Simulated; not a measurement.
AlNi (CsCl type, Pm-3m) is relaxed with PBE (plane waves, PAW). What lattice parameters of the conventional cell result?

a = 2.893 Å.

Measured, for comparison: a (Å) 2.882 [static lattice; 0 K; as given in H. Levämäki, M. P. J. Punkkinen, K. Kokko et al., Physical Review B (2014), arXiv:1402.3671] against 2.893. The calculation is for a static lattice.

The cell was relaxed with PBE under the symmetry of its start. No spin polarisation was allowed.

Potentials: the later of the program's two PAW sets.
